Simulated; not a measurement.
Relaxed-ion elastic tensor of CdO (rock salt, Fm-3m) in GPa (Voigt order), PBEsol (plane waves, PAW); density 8.26 g/cm³, 12.90 Å³ per atom.

|  | 1 | 2 | 3 | 4 | 5 | 6 |
|---|---|---|---|---|---|---|
| 1 | 213 | 111 | 111 | 0.0 | 0.0 | 0.0 |
| 2 | 111 | 213 | 111 | 0.0 | 0.0 | 0.0 |
| 3 | 111 | 111 | 213 | 0.0 | 0.0 | 0.0 |
| 4 | 0.0 | 0.0 | 0.0 | 47.0 | 0.0 | 0.0 |
| 5 | 0.0 | 0.0 | 0.0 | 0.0 | 47.0 | 0.0 |
| 6 | 0.0 | 0.0 | 0.0 | 0.0 | 0.0 | 47.0 |

**Question.** Is the crystal mechanically stable?

**Answer.** Yes: the smallest eigenvalue of C is 47.0 GPa.

**Question.** Work out the Voigt, Reuss and Hill averages.

**Answer.** K_V = 145, K_R = 145, K_H = 145; G_V = 48.5, G_R = 48.4, G_H = 48.5 GPa.

**Question.** Give Young's modulus, Poisson's ratio, Pugh's ratio and the universal anisotropy index.

**Answer.** E = 9KG/(3K + G) = 131 GPa; ν = 0.35; K/G = 3.00 (ductile by the Pugh limit of 1.75); A_U = 5G_V/G_R + K_V/K_R − 6 = 0.01.

**Question.** Estimate the sound speeds and the Debye temperature.

**Answer.** v_l = √((K + 4G/3)/ρ) = 5040 m/s, v_t = √(G/ρ) = 2420 m/s, mean 2720 m/s; Θ = (h/k)(3n/4πV)^(1/3) v_m = 346 K.

**Question.** Give the Zener ratio and Young's modulus along [100], [110] and [111].

**Answer.** A = 2C44/(C11 − C12) = 0.93; 1/E = S11 − 2(S11 − S12 − S44/2)Γ with Γ = 0, 1/4, 1/3 gives 136, 129, 127 GPa.

**Question.** Solve the Christoffel equation for the three sound speeds along [100], [110], [111].

**Answer.** Eigenvalues of C_ijkl n_j n_l equal ρv². In km/s, slowest first: [100] 2.39, 2.39, 5.07; [110] 2.39, 2.48, 5.03; [111] 2.45, 2.45, 5.02.

The cell was relaxed with PBEsol under the symmetry of its start. The measured gap is 0.84 eV (lower of two indirect gaps; 0 K or low temperature; 100 K; as given in E. Menéndez-Proupin, G. Gutiérrez, E. Palmero et al., Physical Review B (2004), arXiv:cond-mat/0405700), which this level misses. As this level gives no gap, shear constants depend on the k-mesh and smearing (Fermi–Dirac, 0.1 eV here).

Potentials: the earlier of the program's two PAW sets. The files were generated under PBE; for other functionals the program regenerates the frozen cores, and for LDA and PBEsol the local potential too.
